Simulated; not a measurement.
# AlHS (singlet): one geometry, many settings at scale of all distances = 1.302

Aim: run AlHS (singlet) at one geometry under a spread of methods and options, and see what each costs and gives.

Program: an electronic-structure code, Gaussian basis. Level of theory: the settings change from run to run. These are calculated values, not measurements.

19 further runs of the same task are left out: 16 that didn't finish, 3 set aside as unsound or not needed. Runs told in other sessions of the task aren't counted.

## (1) The geometry

The geometry derives from a PBE0/def2-TZVP stationary point (not a proven minimum). All distances are scaled together.

3 atoms, charge 0, spin multiplicity 1.

Atoms are counted from 1 here; the program's logs count them from 0.

Bond lengths: Al1–S2 2.602 Å.

## (2) CASCI(6,4)/6-31G

Contents of in.yaml:

```yaml
crystal:
  periodic: [false, false, false]
  atoms:
    - {symbol: Al, position_ang: [0.000000, 0.000000, 0.186316]}
    - {symbol: S, position_ang: [0.000000, 0.000000, -2.416121]}
    - {symbol: H, position_ang: [0.000000, 0.000000, 2.229805]}
basis:
  gaussian: {orbitals: 6-31G}
correlation: {active_space: {window: {electrons: 6, orbitals: 4}, fixed_orbitals: true, states: [{multiplicity: 1, weights: [1, 1, 1, 1]}, {multiplicity: 3, weights: [1]}], root: 0}}
accuracy: high
```

Command:

```sh
dft run in.yaml --threads 1 --pin off --events-out ev --progress --plain --max-ram 2393MiB
```

Standard output:

```text
Functional definition: HF
  name "HF"
  cite "Fock, Z. Phys. 61, 126 (1930) doi:10.1007/BF01340294"
  parent pbe
  exchange = exact_x
  correlation = 0
570 factors; integrals over basis functions are off by at most 3.5e-9 eV
mean field evaluation 1: about -17407.6977 eV, gradient 2.6e1 eV
mean field evaluation 2: about -17407.6995 eV, gradient 2.6e1 eV
mean field evaluation 4: about -17411.8732 eV, gradient 3.2e0 eV
mean field evaluation 8: about -17412.0607 eV, gradient 2.5e-1 eV
mean field evaluation 16: about -17412.0625 eV, gradient 2.4e-8 eV
mean field evaluation 32: about -17411.6451 eV, gradient 4.9e0 eV
mean field evaluation 64: about -17403.5282 eV, gradient 2.9e-4 eV
mean field evaluation 96: about -17411.6846 eV, gradient 4.4e0 eV
mean field -17412.06247542 eV, -639.8814936518 hartree, gradient 2.4e-8 eV, S^2 0.000000; 9 other end points of the search recorded, 0 dependent functions left out
reference -17412.06247542 eV, -639.8814936518 hartree; 15, 15 occupied and 13, 13 virtual orbitals, 570 factors
state -17412.49031749 eV, -639.8972165579 hartree
state -17411.01376602 eV, -639.8429542923 hartree
state -17411.01376602 eV, -639.8429542923 hartree
state -17405.90462472 eV, -639.6551968127 hartree
state -17411.34507020 eV, -639.8551294961 hartree
Total energy: -17412.49031749 eV, -639.8972165579 hartree
```

It took 0.66 s on 1 thread of Intel Xeon at 2.60GHz, shared host.

From the report: 6 determinants; active occupations (of the averaged states) 1.79, 1.74, 1.59, 0.87.

## (3) MP2 on UHF/6-31++G**

Contents of in.yaml:

```yaml
crystal:
  periodic: [false, false, false]
  atoms:
    - {symbol: Al, position_ang: [0.000000, 0.000000, 0.186316]}
    - {symbol: S, position_ang: [0.000000, 0.000000, -2.416121]}
    - {symbol: H, position_ang: [0.000000, 0.000000, 2.229805]}
basis:
  gaussian: {orbitals: "6-31++G**"}
magnetization: {spin_polarized: true, initial_magnetization: 0}
correlation: {method: mp2, electrons: all}
```

The command is unchanged.

Standard output:

```text
Functional definition: HF
  name "HF"
  cite "Fock, Z. Phys. 61, 126 (1930) doi:10.1007/BF01340294"
  parent pbe
  exchange = exact_x
  correlation = 0
428 factors; integrals over basis functions are off by at most 1.2e-3 eV
mean field evaluation 1: about -17408.3809 eV, gradient 1.9e1 eV
mean field evaluation 2: about -17408.3886 eV, gradient 1.9e1 eV
mean field evaluation 4: about -17412.4009 eV, gradient 2.2e0 eV
mean field evaluation 8: about -17412.5613 eV, gradient 1.8e-1 eV
mean field evaluation 16: about -17412.6367 eV, gradient 7.0e-1 eV
mean field evaluation 32: about -17412.7922 eV, gradient 3.7e-1 eV
mean field evaluation 64: about -17412.7364 eV, gradient 4.1e-4 eV
mean field evaluation 96: about -17405.0779 eV, gradient 2.1e1 eV
mean field evaluation 128: about -17409.9837 eV, gradient 1.2e-6 eV
mean field evaluation 160: about -17412.3268 eV, gradient 4.2e0 eV
mean field evaluation 192: about -17406.1341 eV, gradient 1.4e1 eV
mean field evaluation 224: about -17409.9837 eV, gradient 3.2e-5 eV
mean field evaluation 256: about -17412.7188 eV, gradient 5.1e-1 eV
mean field evaluation 288: about -17406.9208 eV, gradient 1.5e1 eV
mean field evaluation 320: about -17410.3589 eV, gradient 7.0e0 eV
mean field evaluation 352: about -17412.7151 eV, gradient 1.5e-4 eV
mean field evaluation 384: about -17408.9554 eV, gradient 1.5e0 eV
mean field evaluation 416: about -17412.5615 eV, gradient 1.8e-1 eV
mean field -17412.80229856 eV, -639.9086816508 hartree, gradient 9.7e-6 eV, S^2 0.889981; 24 other end points of the search recorded, 0 dependent functions left out
reference -17412.80229856 eV, -639.9086816508 hartree; 15, 15 occupied and 37, 37 virtual orbitals, 428 factors
second order -4.54797641 eV of doubles, -0.00000000 eV of singles
Total energy: -17417.35027497 eV, -640.0758167011 hartree
```

It took 4.9 s on 1 thread of Intel Xeon at 2.60GHz, shared host.

From the report: ⟨S²⟩ of the determinant 0.890 (pure singlet: 0.00). The determinant of MP2 (⟨S²⟩ 0.89) is far from a pure spin state, so its energy mixes those of several spin states; that is harmless only where they are near-degenerate.

## (4) MP2 on UHF/6-31G

Changes to in.yaml since step 3:

```diff
@@ -7,4 +7,5 @@
 basis:
-  gaussian: {orbitals: "6-31++G**"}
+  gaussian: {orbitals: 6-31G}
 magnetization: {spin_polarized: true, initial_magnetization: 0}
 correlation: {method: mp2, electrons: all}
+accuracy: high
```

Same command.

Standard output:

```text
Functional definition: HF
  name "HF"
  cite "Fock, Z. Phys. 61, 126 (1930) doi:10.1007/BF01340294"
  parent pbe
  exchange = exact_x
  correlation = 0
570 factors; integrals over basis functions are off by at most 3.5e-9 eV
mean field evaluation 1: about -17407.6977 eV, gradient 1.8e1 eV
mean field evaluation 2: about -17407.6995 eV, gradient 1.8e1 eV
mean field evaluation 4: about -17411.8732 eV, gradient 2.3e0 eV
mean field evaluation 8: about -17412.0607 eV, gradient 1.7e-1 eV
mean field evaluation 16: about -17412.0625 eV, gradient 2.3e-8 eV
mean field evaluation 32: about -17412.2255 eV, gradient 3.4e-4 eV
mean field evaluation 64: about -17412.2208 eV, gradient 3.1e-1 eV
mean field evaluation 96: about -17408.4171 eV, gradient 7.7e0 eV
mean field evaluation 128: about -17408.2610 eV, gradient 8.6e0 eV
mean field evaluation 160: about -17412.2183 eV, gradient 1.8e-3 eV
mean field evaluation 192: about -17412.2137 eV, gradient 2.7e-1 eV
mean field evaluation 224: about -17412.1633 eV, gradient 1.6e0 eV
mean field evaluation 256: about -17412.2251 eV, gradient 5.9e-2 eV
mean field evaluation 288: about -17408.3850 eV, gradient 1.1e0 eV
mean field evaluation 320: about -17412.2183 eV, gradient 3.7e-8 eV
mean field -17412.22549378 eV, -639.8874844661 hartree, gradient 1.3e-8 eV, S^2 0.661017; 21 other end points of the search recorded, 0 dependent functions left out
reference -17412.22549378 eV, -639.8874844661 hartree; 15, 15 occupied and 13, 13 virtual orbitals, 570 factors
second order -2.16716300 eV of doubles, -0.00000000 eV of singles
Total energy: -17414.39265678 eV, -639.9671262375 hartree
```

Run time: 2.4 s. Hardware: 1 thread of Intel Xeon at 2.60GHz, shared host.

From the report: ⟨S²⟩ of the determinant 0.661 (pure singlet: 0.00). The determinant of MP2 (⟨S²⟩ 0.66) is far from a pure spin state, so its energy mixes those of several spin states; that is harmless only where they are near-degenerate.

## (5) NEVPT2(4,5)/6-31G

Changes to in.yaml since step 4:

```diff
@@ -8,4 +8,2 @@
   gaussian: {orbitals: 6-31G}
-magnetization: {spin_polarized: true, initial_magnetization: 0}
-correlation: {method: mp2, electrons: all}
-accuracy: high
+correlation: {method: sc_nevpt2, electrons: all, active_space: {window: {electrons: 4, orbitals: 5}}}
```

Same command.

Standard output:

```text
Functional definition: HF
  name "HF"
  cite "Fock, Z. Phys. 61, 126 (1930) doi:10.1007/BF01340294"
  parent pbe
  exchange = exact_x
  correlation = 0
310 factors; integrals over basis functions are off by at most 1.1e-4 eV
mean field evaluation 1: about -17407.6974 eV, gradient 2.6e1 eV
mean field evaluation 2: about -17407.6984 eV, gradient 2.6e1 eV
mean field evaluation 4: about -17411.8732 eV, gradient 3.2e0 eV
mean field evaluation 8: about -17412.0606 eV, gradient 2.5e-1 eV
mean field evaluation 16: about -17408.4987 eV, gradient 2.2e1 eV
mean field evaluation 32: about -17403.5281 eV, gradient 2.8e-6 eV
mean field evaluation 64: about -17408.2685 eV, gradient 3.1e0 eV
mean field -17412.06239965 eV, -639.8814908675 hartree, gradient 6.8e-6 eV, S^2 0.000000; 7 other end points of the search recorded, 0 dependent functions left out; unrestricted orbitals would lower it
reference -17412.06239965 eV, -639.8814908675 hartree; 15, 15 occupied and 13, 13 virtual orbitals, 310 factors
state -17413.52741316 eV, -639.9353291209 hartree
state -17413.52741316 eV, -639.9353291209 hartree; corrected -17415.21748949 eV, -639.9974382805 hartree
state -17413.25208882 eV, -639.9252111381 hartree
state -17413.25208882 eV, -639.9252111381 hartree; corrected -17415.01200564 eV, -639.9898868881 hartree
state -17413.52741316 eV, -639.9353291209 hartree; corrected -17415.21748949 eV, -639.9974382805 hartree
state -17413.27115587 eV, -639.9259118392 hartree
state -17413.27115587 eV, -639.9259118392 hartree; corrected -17414.98720586 eV, -639.9889755132 hartree
state -17413.52741316 eV, -639.9353291209 hartree; corrected -17415.21748949 eV, -639.9974382805 hartree
1 active orbitals were swapped for others, from the solution at -17413.25201708 eV, -639.9252085016 hartree to that at -17413.27107888 eV, -639.9259090097 hartree; typed "places" are swapped only where nearly empty or full, and so, without "given_window_search", are "orbital_numbers", "shells" and a window whose orbitals a file names under [Active]
2 active orbitals were swapped for others, from the solution at -17413.27107888 eV, -639.9259090097 hartree to that at -17413.52738693 eV, -639.9353281569 hartree; typed "places" are swapped only where nearly empty or full, and so, without "given_window_search", are "orbital_numbers", "shells" and a window whose orbitals a file names under [Active]
Total energy: -17415.21748949 eV, -639.9974382805 hartree
```

It took 3.1 s on 1 thread of Intel Xeon at 2.60GHz, shared host.

From the report: 52 determinants; active occupations 1.95, 1.84, 0.17, 0.03, 0.02.

## (6) The runs in one table

```
                                       level  correlated  functions  energy (eV)    time
CASCI(6,4)/6-31G (lowest root of an average)                     28  -17412.4903  0.66 s
                        MP2 on UHF/6-31++G**         all         52  -17417.3503   4.9 s
                            MP2 on UHF/6-31G         all         28  -17414.3927   2.4 s
                           NEVPT2(4,5)/6-31G         all         28  -17415.2175   3.1 s
```

## (7) Summary of results

| quantity | value |
| --- | --- |
| runs | 4 |
| quickest | CASCI(6,4)/6-31G (lowest root of an average), 0.66 s |
| slowest | MP2 on UHF/6-31++G**, 4.9 s |

Total energies in different bases, with other cores or another treatment of relativity can't be set against each other. MP2 on UHF/6-31++G** took 7 times as long as CASCI(6,4)/6-31G (lowest root of an average); the jobs differ in more than the method.
